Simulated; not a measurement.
**B3LYP/6-31G(d) (Cartesian functions) run of CO (carbon monoxide)**

Aim: the vertical ionisation energy of CO (carbon monoxide) at B3LYP/6-31G* (Cartesian functions), from 2 runs. 

The calculation is run with an electronic-structure code.

38 further runs of the same task are left out: 38 set aside as unsound or not needed.

**Measured values to compare with.**

From NIST CCCBDB, for the gas: vertical ionisation energy 14.01 eV.

The results are compared with them further down.

## Step 1: The molecule

CO has 2 atoms, charge 0, and is taken as a singlet. SMILES: `[C-]#[O+]`. Geometry: relaxed at PBE0-D4/def2-TZVP.

Bond lengths: C1–O2 1.123 Å.

## Step 2: The energy at B3LYP/6-31G(d) (Cartesian functions)

The input, molecule.yaml:

```yaml
crystal:
  periodic: [false, false, false]
  atoms:
    - {symbol: C, position_ang: [0.479900, -0.155100, 0.247200]}
    - {symbol: O, position_ang: [-0.479900, 0.155100, -0.247200]}
basis:
  gaussian:
    orbitals: "6-31G*"
hamiltonian:
  xc: {name: B3LYP}
accuracy: high
output:
  orbitals: {seedname: orbitals}
```

Run with:

```
$ dft run molecule.yaml --threads 1 --pin off --max-ram 3480MiB --events-out events.jsonl --progress --plain --runs-dir runs
```

Log:

```text
Warning: RAYON_NUM_THREADS=1 ignored (pool sized by the plan → 1); use --threads N
Functional definition: B3LYP
  name "B3LYP"
  parameter a0 = 0.2
  parameter ax = 0.72
  parameter ac = 0.81
  exchange = (1 - a0 - ax)*slater_x + ax*b88_x + a0*exact_x
  correlation = (1 - ac)*vwn_rpa_c + ac*lyp_c
522 factors; integrals over basis functions are off by at most 3.0e-9 eV
mean field evaluation 1: about -3081.8281 eV, gradient 3.0e1 eV
mean field evaluation 2: about -3076.8375 eV, gradient 6.2e1 eV
mean field evaluation 4: about -3083.2908 eV, gradient 5.1e-1 eV
mean field evaluation 8: about -3083.2937 eV, gradient 1.1e-2 eV
mean field evaluation 16: about -3083.2937 eV, gradient 2.4e-8 eV
mean field -3083.29369467 eV, -113.3089533477 hartree, gradient 2.4e-8 eV, S^2 0.000000; 0 other end points of the search recorded, 0 dependent functions left out
reference -3083.29371330 eV, -113.3089540322 hartree; 7, 7 occupied and 23, 23 virtual orbitals, 522 factors
Total energy: -3083.29371330 eV, -113.3089540322 hartree
```

Run time: 0.49 s. Hardware: 1 thread of Arm Neoverse V2, shared host.

## Step 3: The doublet cation, same level

The input, molecule.yaml:

```yaml
crystal:
  periodic: [false, false, false]
  atoms:
    - symbol: C
      position_ang: [0.479900, -0.155100, 0.247200]
    - symbol: O
      position_ang: [-0.479900, 0.155100, -0.247200]
basis:
  gaussian: {orbitals: "6-31G*"}
total_charge: 1
magnetization: {spin_polarized: true, initial_magnetization: 1}
hamiltonian: {xc: {name: B3LYP}}
accuracy: high
output: {orbitals: {seedname: orbitals}}
```

Run with:

```
$ dft run molecule.yaml --threads 1 --pin off --max-ram 3480MiB --events-out events.jsonl --progress --plain --runs-dir runs
```

Log:

```text
Warning: RAYON_NUM_THREADS=1 ignored (pool sized by the plan → 1); use --threads N
[... 7 set-up lines as earlier in the session ...]
522 factors; integrals over basis functions are off by at most 3.0e-9 eV
mean field evaluation 1: about -3054.2939 eV, gradient 6.5e1 eV
mean field evaluation 2: about -2949.8289 eV, gradient 1.5e2 eV
mean field evaluation 4: about -3069.2196 eV, gradient 3.2e0 eV
mean field evaluation 8: about -3069.2687 eV, gradient 9.4e-2 eV
mean field evaluation 16: about -3069.2690 eV, gradient 1.8e-6 eV
mean field -3069.26900547 eV, -112.7935555259 hartree, gradient 7.0e-8 eV, S^2 0.764878; 0 other end points of the search recorded, 0 dependent functions left out
reference -3069.26902265 eV, -112.7935561573 hartree; 7, 6 occupied and 23, 24 virtual orbitals, 522 factors
Total energy: -3069.26902265 eV, -112.7935561573 hartree
```

Wall time 0.77 s (1 thread of Arm Neoverse V2, shared host); peak memory 0.094 GiB.

## Step 4: Summary of results

Level: B3LYP/6-31G* (Cartesian functions).

| quantity | value |
| --- | --- |
| singlet CO: total energy | -113.30895 Eh |
| singlet CO: HOMO energy | -10.07 eV |
| singlet CO: LUMO energy | -0.43 eV |
| singlet CO: HOMO–LUMO gap | 9.63 eV |
| doublet cation: total energy | -112.79356 Eh |
| doublet cation: HOMO energy (highest over α and β) | -23.39 eV |
| doublet cation: LUMO energy (lowest over α and β) | -17.70 eV |
| doublet cation: ⟨S²⟩ | 0.765 |
| vertical ionisation energy (to the doublet cation) | 14.025 eV |

Removing an electron at fixed nuclei costs 14.02 eV (323 kcal/mol). −ε(HOMO) before ionisation, 10.07 eV, is 3.96 eV below this ionisation energy. The measured vertical value is 14.01 eV (NIST CCCBDB): this level is 0.01 eV (0.1 %) too high.
